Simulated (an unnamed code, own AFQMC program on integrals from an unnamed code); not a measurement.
# BSiC (doublet): AFQMC on the coupled-cluster ladder at angle B1–C2–Si3 = 138.0°, cc-pVDZ

How near does AFQMC come to the top of the ladder for BSiC (doublet)?

Method: cc-pVDZ, frozen cores; program: unnamed code, Gaussian basis, and an in-house AFQMC program on its integrals; all values are calculated.

The runs, in order: PBE (unrestricted); r2SCAN (unrestricted); PBE0 (unrestricted); B3LYP (unrestricted); wB97M-V (unrestricted); B2PLYP (unrestricted); CCSD(T) on UHF; CCSDT(Q) on UHF; Phaseless AFQMC, CISD trial on UHF; Phaseless AFQMC, single-determinant trial on UHF; Free-projection AFQMC, CISD trial on UHF; CCSD(T) on ROHF; CCSDT(Q) on ROHF; Phaseless AFQMC, CISD trial on ROHF; Phaseless AFQMC, single-determinant trial on ROHF; Free-projection AFQMC, CISD trial on ROHF.

5 further runs of the same task are left out: 5 that didn't finish. Runs told in other sessions of the task aren't counted.

**1. What is computed**

The geometry derives from a PBE0/def2-TZVP stationary point (not a proven minimum). One angle is set to the value named; bond lengths are kept.

3 atoms, charge 0, spin multiplicity 2.

Atoms are counted from 1 here; the program's logs count them from 0.

Bond lengths: B1–C2 1.370 Å, C2–Si3 1.676 Å. Angles: B1–C2–Si3 138.0°.

As a file:

```
B     0.0553    0.0000   -1.8708
C    -0.4357    0.0000   -0.5918
Si    0.1651    0.0000    0.9732
```

**2. PBE (unrestricted)**

Contents of in.yaml:

```yaml
crystal:
  periodic: [false, false, false]
  atoms:
    - {symbol: B, position_ang: [0.055256, 0.000000, -1.870827]}
    - {symbol: C, position_ang: [-0.435708, 0.000000, -0.591822]}
    - {symbol: Si, position_ang: [0.165060, 0.000000, 0.973232]}
basis:
  gaussian: {orbitals: cc-pVDZ}
magnetization: {spin_polarized: true, initial_magnetization: 1}
hamiltonian: {xc: {name: PBE}}
output: {orbitals: {seedname: orbitals}}
```

Run with:

```sh
$ dft run in.yaml --threads 1 --pin off --events-out ev --progress --plain --max-ram 1382MiB
```

Log:

```text
Functional definition: PBE
  name "PBE"
  cite "Perdew, Burke & Ernzerhof, Phys. Rev. Lett. 77, 3865 (1996) doi:10.1103/PhysRevLett.77.3865"
  parent pbe
  parameter kappa = 0.804
  parameter beta = 0.06672455060314922
  exchange = pbe_x(kappa = kappa, mu = beta*pi^2/3)
  correlation = pbe_c(beta = beta)
572 factors; their error is unknown
mean field evaluation 1: about -9565.1509 eV, gradient 5.0e1 eV
mean field evaluation 2: about -9480.3563 eV, gradient 9.3e1 eV
mean field evaluation 4: about -9571.9972 eV, gradient 2.7e1 eV
mean field evaluation 8: about -9579.1454 eV, gradient 2.6e-1 eV
mean field evaluation 16: about -9579.1257 eV, gradient 4.7e-4 eV
mean field -9579.12566715 eV, -352.0263753033 hartree, gradient 4.5e-5 eV, S^2 0.769061; 0 other end points of the search recorded, 0 dependent functions left out
reference -9579.12569664 eV, -352.0263763868 hartree; 13, 12 occupied and 33, 34 virtual orbitals, 572 factors
Total energy: -9579.12569664 eV, -352.0263763868 hartree
```

Wall time 0.81 s (1 thread of Intel Xeon 6975P-C (Granite Rapids), shared host).

From the report: ⟨S²⟩ of the determinant 0.769 (pure doublet: 0.75).

**3. r2SCAN (unrestricted)**

Edit in.yaml of step 2 so:

```diff
@@ -9,3 +9,2 @@
 magnetization: {spin_polarized: true, initial_magnetization: 1}
-hamiltonian: {xc: {name: PBE}}
-output: {orbitals: {seedname: orbitals}}
+hamiltonian: {xc: {name: r2SCAN}}
```

Launched as before.

Log:

```text
Functional definition: r2SCAN
  name "r2SCAN"
  cite "Furness, Kaplan, Ning, Perdew & Sun, J. Phys. Chem. Lett. 11, 8208 (2020) doi:10.1021/acs.jpclett.0c02405"
  cite "Furness, Kaplan, Ning, Perdew & Sun, J. Phys. Chem. Lett. 11, 9248 (2020) doi:10.1021/acs.jpclett.0c03077"
  parent r2scan
  parameter k0 = 0.174
  parameter k1 = 0.065
  parameter a1 = 4.9479
  exchange = r2scan_x(k0 = k0, k1 = k1, a1 = a1)
  correlation = r2scan_c
572 factors; their error is unknown
mean field evaluation 1: about -9572.0337 eV, gradient 4.6e1 eV
mean field evaluation 2: about -9501.3952 eV, gradient 8.8e1 eV
mean field evaluation 4: about -9581.0658 eV, gradient 1.7e1 eV
mean field evaluation 8: about -9583.7745 eV, gradient 1.3e-1 eV
mean field evaluation 16: about -9583.7560 eV, gradient 1.5e-3 eV
mean field -9583.75598442 eV, -352.1965363242 hartree, gradient 4.4e-5 eV, S^2 0.782757; 0 other end points of the search recorded, 0 dependent functions left out
reference -9583.75599397 eV, -352.1965366751 hartree; 13, 12 occupied and 33, 34 virtual orbitals, 572 factors
Total energy: -9583.75599397 eV, -352.1965366751 hartree
```

Wall time 2 s (1 thread of Intel Xeon 6975P-C (Granite Rapids), shared host).

From the report: ⟨S²⟩ of the determinant 0.783 (pure doublet: 0.75).

**4. PBE0 (unrestricted)**

Edit in.yaml of step 3 so:

```diff
@@ -9,2 +9,3 @@
 magnetization: {spin_polarized: true, initial_magnetization: 1}
-hamiltonian: {xc: {name: r2SCAN}}
+hamiltonian: {xc: {name: PBE0}}
+output: {orbitals: {seedname: orbitals}}
```

The command is unchanged.

Log:

```text
Functional definition: PBE0
  name "PBE0"
  cite "Adamo & Barone, J. Chem. Phys. 110, 6158 (1999) doi:10.1063/1.478522"
  cite "Perdew, Burke & Ernzerhof, Phys. Rev. Lett. 77, 3865 (1996) doi:10.1103/PhysRevLett.77.3865"
  parent pbe
  parameter a = 0.25
  parameter kappa = 0.804
  parameter beta = 0.06672455060314922
  exchange = (1 - a)*pbe_x(kappa = kappa, mu = beta*pi^2/3) + a*exact_x
  correlation = pbe_c(beta = beta)
451 factors; integrals over basis functions are off by at most 1.0e-3 eV
mean field evaluation 1: about -9570.1797 eV, gradient 4.2e1 eV
mean field evaluation 2: about -9523.9820 eV, gradient 7.9e1 eV
mean field evaluation 4: about -9578.7802 eV, gradient 1.1e1 eV
mean field evaluation 8: about -9579.8589 eV, gradient 5.5e-1 eV
mean field evaluation 16: about -9579.8672 eV, gradient 2.8e-3 eV
mean field -9579.86725006 eV, -352.0536279724 hartree, gradient 2.9e-5 eV, S^2 0.776151; 0 other end points of the search recorded, 0 dependent functions left out
reference -9579.86727228 eV, -352.0536287890 hartree; 13, 12 occupied and 33, 34 virtual orbitals, 451 factors
Total energy: -9579.86727228 eV, -352.0536287890 hartree
```

Run time: 1.2 s. Hardware: 1 thread of Intel Xeon 6975P-C (Granite Rapids), shared host.

From the report: ⟨S²⟩ of the determinant 0.776 (pure doublet: 0.75).

**5. B3LYP (unrestricted)**

Edit in.yaml of step 4 so:

```diff
@@ -9,3 +9,2 @@
 magnetization: {spin_polarized: true, initial_magnetization: 1}
-hamiltonian: {xc: {name: PBE0}}
-output: {orbitals: {seedname: orbitals}}
+hamiltonian: {xc: {name: B3LYP}}
```

Same command.

Log (excerpt; [...] marks lines left out):

```text
Functional definition: B3LYP
  name "B3LYP"
  cite "Stephens, Devlin, Chabalowski & Frisch, J. Phys. Chem. 98, 11623 (1994) doi:10.1021/j100096a001"
  cite "Becke, Phys. Rev. A 38, 3098 (1988) doi:10.1103/PhysRevA.38.3098"
  cite "Lee, Yang & Parr, Phys. Rev. B 37, 785 (1988) doi:10.1103/PhysRevB.37.785"
  cite "Vosko, Wilk & Nusair, Can. J. Phys. 58, 1200 (1980) doi:10.1139/p80-159"
[...]
451 factors; integrals over basis functions are off by at most 1.0e-3 eV
[...]
mean field -9586.11494634 eV, -352.2832265758 hartree, gradient 5.1e-5 eV, S^2 0.764640; 0 other end points of the search recorded, 0 dependent functions left out
reference -9586.11514313 eV, -352.2832338079 hartree; 13, 12 occupied and 33, 34 virtual orbitals, 451 factors
Total energy: -9586.11514313 eV, -352.2832338079 hartree
```

Run time: 0.78 s. Hardware: 1 thread of Intel Xeon 6975P-C (Granite Rapids), shared host.

From the report: ⟨S²⟩ of the determinant 0.765 (pure doublet: 0.75).

**6. wB97M-V (unrestricted)**

Edit in.yaml of step 5 so:

```diff
@@ -9,2 +9,3 @@
 magnetization: {spin_polarized: true, initial_magnetization: 1}
-hamiltonian: {xc: {name: B3LYP}}
+hamiltonian: {xc: {name: wB97M-V}}
+output: {orbitals: {seedname: orbitals}}
```

Launched as before.

Log (excerpt; [...] marks lines left out):

```text
Functional definition: wB97M-V
  name "wB97M-V"
  cite "Mardirossian & Head-Gordon, J. Chem. Phys. 144, 214110 (2016) doi:10.1063/1.4952647"
  cite "Becke, J. Chem. Phys. 107, 8554 (1997) doi:10.1063/1.475007"
  cite "Vydrov & Van Voorhis, J. Chem. Phys. 133, 244103 (2010) doi:10.1063/1.3521275"
  # Of w^i u^j: cxij and so on, Table III.
[...]
  gx(w, u) = 1 - cx + cx01*u + cx10*w
  gss(w, u) = css00 + css04*u^4 + css10*w + css20*w^2 + css43*w^4*u^3
  gos(w, u) = cos00 + cos10*w + (cos20 + cos21*u)*w^2 + (cos60 + cos61*u)*w^6
[...]
      + integral(e_c_pw_mod_opposite_spin*gos(b97_w_opposite, b97_u_opposite)) + vv10(b, c)
451 factors; integrals over basis functions are off by at most 1.0e-3 eV
148 factors; integrals over basis functions are off by at most 5.6e-6 eV
[...]
mean field -9584.45152382 eV, -352.2220969259 hartree, gradient 8.0e-5 eV, S^2 0.771752; 0 other end points of the search recorded, 0 dependent functions left out
reference -9584.45155588 eV, -352.2220981040 hartree; 13, 12 occupied and 33, 34 virtual orbitals, 451 factors
Total energy: -9584.45155588 eV, -352.2220981040 hartree
```

It took 3 s on 1 thread of Intel Xeon 6975P-C (Granite Rapids), shared host.

From the report: ⟨S²⟩ of the determinant 0.772 (pure doublet: 0.75).

**7. B2PLYP (unrestricted)**

Edit in.yaml of step 6 so:

```diff
@@ -9,3 +9,3 @@
 magnetization: {spin_polarized: true, initial_magnetization: 1}
-hamiltonian: {xc: {name: wB97M-V}}
-output: {orbitals: {seedname: orbitals}}
+hamiltonian: {xc: {name: B2PLYP}}
+correlation: {electrons: outside_noble_gas}
```

The command is unchanged.

Log (excerpt; [...] marks lines left out):

```text
Functional definition: B2PLYP
  name "B2PLYP"
  cite "Grimme, J. Chem. Phys. 124, 034108 (2006) doi:10.1063/1.2148954"
  cite "Becke, Phys. Rev. A 38, 3098 (1988) doi:10.1103/PhysRevA.38.3098"
  cite "Lee, Yang & Parr, Phys. Rev. B 37, 785 (1988) doi:10.1103/PhysRevB.37.785"
[...]
451 factors; integrals over basis functions are off by at most 1.0e-3 eV
[...]
mean field -9577.92116244 eV, -351.9821105716 hartree, gradient 7.8e-6 eV, S^2 0.780058; 2 other end points of the search recorded, 0 dependent functions left out
7 core orbitals not correlated: weight in the atoms' cores, before any rotation towards them, 1.000 or more for the frozen orbitals, at most 0.000 for the correlated occupied ones
reference -9577.92128671 eV, -351.9821151384 hartree; 6, 5 occupied and 33, 34 virtual orbitals, 451 factors
second order -9.06864313 eV of doubles, -0.00000000 eV of singles
Total energy: -9580.36982035 eV, -352.0720970901 hartree
```

It took 1.6 s on 1 thread of Intel Xeon 6975P-C (Granite Rapids), shared host.

From the report: ⟨S²⟩ of the determinant 0.780 (pure doublet: 0.75).

**8. CCSD(T) on UHF**

Edit in.yaml of step 7 so:

```diff
@@ -9,3 +9,2 @@
 magnetization: {spin_polarized: true, initial_magnetization: 1}
-hamiltonian: {xc: {name: B2PLYP}}
-correlation: {electrons: outside_noble_gas}
+correlation: {method: ccsd_t, electrons: outside_noble_gas, hamiltonian_folder: ham}
```

Same command.

Log (excerpt; [...] marks lines left out):

```text
Functional definition: HF
  name "HF"
  cite "Fock, Z. Phys. 61, 126 (1930) doi:10.1007/BF01340294"
  parent pbe
[...]
451 factors; integrals over basis functions are off by at most 1.0e-3 eV
[...]
mean field -9559.91903911 eV, -351.3205447416 hartree, gradient 2.3e-6 eV, S^2 0.900436; 9 other end points of the search recorded, 0 dependent functions left out
determinant -9559.91903911 eV, -351.3205447416 hartree, with singles and doubles -9567.28676068 eV, -351.5913035151 hartree
determinant -9558.07006885 eV, -351.2525963375 hartree, with singles and doubles -9565.19440841 eV, -351.5144109873 hartree
determinant -9557.90634705 eV, -351.2465796726 hartree, with singles and doubles -9564.14809405 eV, -351.4759596437 hartree
determinant -9557.55820990 eV, -351.2337858682 hartree, with singles and doubles -9563.82812626 eV, -351.4642010444 hartree
determinant -9556.55692178 eV, -351.1969892085 hartree, with singles and doubles -9563.74456765 eV, -351.4611303221 hartree
7 core orbitals not correlated: weight in the atoms' cores, before any rotation towards them, 1.000 or more for the frozen orbitals, at most 0.000 for the correlated occupied ones
reference -9559.91903911 eV, -351.3205447416 hartree; 6, 5 occupied and 33, 34 virtual orbitals, 451 factors
second order -6.74897860 eV of doubles, -0.00000000 eV of singles
cycle   1  -7.36752198 eV  change    2.0e-4 eV  update   3.1e-3
[...]
cycle   9  -7.37107129 eV  change    2.7e-7 eV  update   7.7e-6
perturbative correction -0.48582692 eV, -0.0178538100 hartree
Total energy: -9567.77593733 eV, -351.6092804253 hartree
```

Run time: 3.4 s. Hardware: 1 thread of Intel Xeon 6975P-C (Granite Rapids), shared host.

From the report: ⟨S²⟩ of the determinant 0.900 (pure doublet: 0.75); correlation -7.8569 eV; T1 0.038; largest double amplitude 0.07.

This run also writes the integrals to the folder ham.

**9. CCSDT(Q) on UHF**

Edit in.yaml of step 8 so:

```diff
@@ -9,2 +9,2 @@
 magnetization: {spin_polarized: true, initial_magnetization: 1}
-correlation: {method: ccsd_t, electrons: outside_noble_gas, hamiltonian_folder: ham}
+correlation: {method: ccsdt_q, electrons: outside_noble_gas}
```

The command is unchanged.

Log (excerpt; [...] marks lines left out):

```text
Functional definition: HF
  name "HF"
  cite "Fock, Z. Phys. 61, 126 (1930) doi:10.1007/BF01340294"
  parent pbe
[...]
859 factors; integrals over basis functions are off by at most 1.2e-7 eV
[...]
mean field -9559.91908857 eV, -351.3205465592 hartree, gradient 2.4e-6 eV, S^2 0.900438; 12 other end points of the search recorded, 0 dependent functions left out
determinant -9559.91908857 eV, -351.3205465592 hartree, with singles and doubles -9567.28681596 eV, -351.5913055464 hartree
determinant -9558.07011128 eV, -351.2525978969 hartree, with singles and doubles -9565.19445869 eV, -351.5144128352 hartree
determinant -9557.90639973 eV, -351.2465816085 hartree, with singles and doubles -9564.14815358 eV, -351.4759618315 hartree
determinant -9557.55825817 eV, -351.2337876422 hartree, with singles and doubles -9563.82818346 eV, -351.4642031465 hartree
determinant -9557.41003171 eV, -351.2283404200 hartree, with singles and doubles -9564.02142885 eV, -351.4713047836 hartree
determinant -9556.55696497 eV, -351.1969907955 hartree, with singles and doubles -9563.74462420 eV, -351.4611324003 hartree
7 core orbitals not correlated: weight in the atoms' cores, before any rotation towards them, 1.000 or more for the frozen orbitals, at most 0.000 for the correlated occupied ones
reference -9559.91908857 eV, -351.3205465592 hartree; 6, 5 occupied and 33, 34 virtual orbitals, 859 factors
second order -6.74899375 eV of doubles, -0.00000000 eV of singles
cycle   1  -6.92446382 eV  change   -1.8e-1 eV  update   1.3e-1
[...]
cycle  25  -7.90795736 eV  change   -7.1e-7 eV  update   6.8e-7
perturbative correction -0.05514972 eV, -0.0020267150 hartree
Total energy: -9567.88219566 eV, -351.6131853469 hartree
```

Run time: 27 s. Hardware: 1 thread of Intel Xeon 6975P-C (Granite Rapids), shared host; peak memory 0.41 GiB.

From the report: ⟨S²⟩ of the determinant 0.900 (pure doublet: 0.75); correlation -7.9631 eV; T1 0.045; largest double amplitude 0.09.

**10. Phaseless AFQMC, CISD trial on UHF**

It reads the integrals that the CCSD(T) run on this determinant wrote.

Run with:

```sh
$ afqmc ham --method phaseless --trial cisd --walkers 60 --populations 1 --least-time 40 --time-step 0.005 --steps-per-block 50 --equilibration-blocks 28 --max-blocks 300 --target-error 0.0004 --factor-cut 1e-05 --start spin_pure --seed 3569 --release-times 0.24,0.51,0.99,1.62,2.4 --release-step 0.03 --release-every 4 --taylor-order 6
```

Log:

```text
orbitals 39  electrons 6 5  factors 302 of 451
reference energy -351.32054474 Eh
CCSD correlation -0.27088166 Eh in 15 cycles, weight of the determinant in the CISD state 0.8205
energy of the start -351.583593 Eh
 block  time / (1/Eh)  mean weight  energy / Eh
     1     0.250  1.0018  -351.582753
     2     0.500  0.9987  -351.592202
     3     0.750  0.9992  -351.593103
     4     1.000  1.0014  -351.600353
     5     1.250  1.0006  -351.610635
     6     1.500  0.9998  -351.677683
     7     1.750  1.0003  -351.609643
     8     2.000  1.0012  -351.612754
     9     2.250  0.9992  -351.603700
    10     2.500  1.0008  -351.604003
    17     4.250  0.9986  -351.604465
    25     6.250  0.9990  -351.616768
    33     8.250  0.9981  -351.628358
    41    10.250  1.0001  -351.605810
    49    12.250  0.9976  -351.611434
    57    14.250  1.0000  -351.610993
    65    16.250  0.9983  -351.614325
    73    18.250  0.9963  -351.605367
    81    20.250  0.9997  -351.615941
    89    22.250  0.9983  -351.607043
    97    24.250  1.0016  -351.590277
   105    26.250  0.9998  -351.614935
   113    28.250  1.0014  -351.619549
   121    30.250  1.0012  -351.606162
   129    32.250  1.0014  -351.605421
   137    34.250  0.9982  -351.613567
   145    36.250  1.0004  -351.609362
   153    38.250  1.0003  -351.613770
   161    40.250  0.9999  -351.631525
   169    42.250  0.9981  -351.614032
   177    44.250  1.0021  -351.603458
   185    46.250  1.0010  -351.612599
   193    48.250  0.9993  -351.625699
   201    50.250  1.0008  -351.608462
   209    52.250  1.0004  -351.610297
   217    54.250  1.0028  -351.635218
   225    56.250  1.0000  -351.596878
   233    58.250  0.9982  -351.608559
   241    60.250  1.0017  -351.612117
   249    62.250  1.0013  -351.604405
   257    64.250  0.9988  -351.605402
   265    66.250  1.0003  -351.599255
   273    68.250  1.0012  -351.635921
   281    70.250  1.0014  -351.606095
   289    72.250  0.9994  -351.612471
   297    74.250  1.0018  -351.607357
   305    76.250  1.0017  -351.615945
   313    78.250  0.9986  -351.599404
   321    80.250  1.0023  -351.612484
blocks merged  error / Eh  count
     1  0.000748  300
     2  0.000946  150
     4  0.001199  75
     8  0.001379  37
    16  0.001140  18
    32  0.001219  9
released: time / (1/Eh)  energy / Eh  error  mean overlap
  0.24  -351.612646  0.001611  1.0070
  0.51  -351.612365  0.001304  1.0184
  0.99  -351.613758  0.001070  1.0073
  1.62  -351.613932  0.000937  1.0027
  2.40  -351.613710  0.001317  0.9835
energy -351.612068 +/- 0.001379 Eh
```

Energy -9567.8518 ± 0.0375 eV. The run doesn't count as converged. Caveats: constraint bias not in the error; error above the target.

**11. Phaseless AFQMC, single-determinant trial on UHF**

It reads the integrals that the CCSD(T) run on this determinant wrote.

Run with:

```sh
$ afqmc ham --method phaseless --trial hf --walkers 120 --populations 1 --least-time 40 --time-step 0.005 --steps-per-block 20 --equilibration-blocks 112 --max-blocks 600 --target-error 0.0012000000000000001 --factor-cut 1e-05 --start spin_pure --seed 710 --taylor-order 6
```

Log:

```text
orbitals 39  electrons 6 5  factors 302 of 451
reference energy -351.32054474 Eh
CCSD correlation -0.27088166 Eh in 15 cycles, weight of the determinant in the CISD state 0.8205
energy of the start -351.323106 Eh
 block  time / (1/Eh)  mean weight  energy / Eh
     1     0.100  1.0009  -351.375345
     2     0.200  1.0014  -351.414720
     3     0.300  1.0012  -351.442529
     4     0.400  1.0022  -351.469073
     5     0.500  1.0025  -351.473874
     6     0.600  1.0008  -351.489322
     7     0.700  1.0006  -351.523236
     8     0.800  1.0015  -351.546270
     9     0.900  0.9998  -351.550684
    10     1.000  1.0009  -351.546449
    18     1.800  1.0007  -351.574566
    35     3.500  1.0007  -351.597649
    52     5.200  1.0002  -351.628025
    69     6.900  0.9993  -351.688476
    86     8.600  0.9988  -351.625209
   103    10.300  1.0007  -351.584934
   120    12.000  1.0005  -351.597440
   137    13.700  1.0006  -351.662763
   154    15.400  1.0031  -351.636318
   171    17.100  1.0006  -351.598934
   188    18.800  1.0010  -351.620775
   205    20.500  1.0004  -351.570772
   222    22.200  0.9998  -351.624536
   239    23.900  0.9993  -351.665503
   256    25.600  0.9993  -351.604310
   273    27.300  0.9980  -351.642344
   290    29.000  1.0008  -351.609038
   307    30.700  1.0010  -351.614114
   324    32.400  0.9998  -351.601634
   341    34.100  0.9983  -351.619519
   358    35.800  0.9993  -351.659710
   375    37.500  0.9983  -351.616193
   392    39.200  0.9997  -351.609233
   409    40.900  1.0016  -351.593125
   426    42.600  0.9996  -351.626558
   443    44.300  1.0006  -351.589236
   460    46.000  0.9986  -351.654306
   477    47.700  1.0015  -351.747428
   494    49.400  1.0009  -351.643015
   511    51.100  1.0008  -351.601824
   528    52.800  1.0003  -351.628240
   545    54.500  1.0016  -351.604006
   562    56.200  1.0016  -351.594066
   579    57.900  0.9996  -351.636219
   596    59.600  1.0011  -351.614735
   613    61.300  1.0023  -351.599910
   630    63.000  1.0012  -351.663557
   647    64.700  1.0003  -351.611976
   664    66.400  1.0000  -351.593263
   681    68.100  1.0008  -351.623489
   698    69.800  1.0003  -351.622953
blocks merged  error / Eh  count
     1  0.001085  600
     2  0.001459  300
     4  0.001864  150
     8  0.002378  75
    16  0.002798  37
    32  0.002826  18
    64  0.003036  9
energy -351.615113 +/- 0.002826 Eh
```

Energy -9567.9346 ± 0.0769 eV. Caveats: constraint bias not in the error; error above the target.

**12. Free-projection AFQMC, CISD trial on UHF**

It reads the integrals that the CCSD(T) run on this determinant wrote.

Run with:

```sh
$ afqmc ham --method free --trial cisd --walkers 60 --time-step 0.03 --max-blocks 80 --target-error 0.0004 --factor-cut 1e-05 --seed 2892 --times 0,0.21,0.42,0.81,1.2,1.8,2.4,3 --taylor-order 8
```

Log:

```text
orbitals 39  electrons 6 5  factors 302 of 451
reference energy -351.32054474 Eh
CCSD correlation -0.27088166 Eh in 15 cycles, weight of the determinant in the CISD state 0.8205
repeat  energy at the last time / Eh  error
    10  -351.610176  0.002658
    20  -351.610707  0.001387
    30  -351.610044  0.001099
    40  -351.610292  0.001113
    50  -351.610615  0.001051
    60  -351.610543  0.000937
    70  -351.611208  0.000922
    80  -351.610888  0.000839
time / (1/Eh)  energy / Eh  error  mean overlap
  0.00  -351.591168  0.000279  1.2183
  0.21  -351.597922  0.000371  1.2293
  0.42  -351.602082  0.000391  1.2339
  0.81  -351.605850  0.000504  1.2462
  1.20  -351.608193  0.000511  1.2332
  1.80  -351.609002  0.000728  1.2790
  2.40  -351.607992  0.000773  1.3243
  3.00  -351.610888  0.000839  1.3287
energy -351.610888 +/- 0.000839 Eh
```

Energy -9567.8197 ± 0.0228 eV. Caveats: remainder of the start not in the error; start is not spin pure; error above the target.

(Continued in part 2 of 2.)
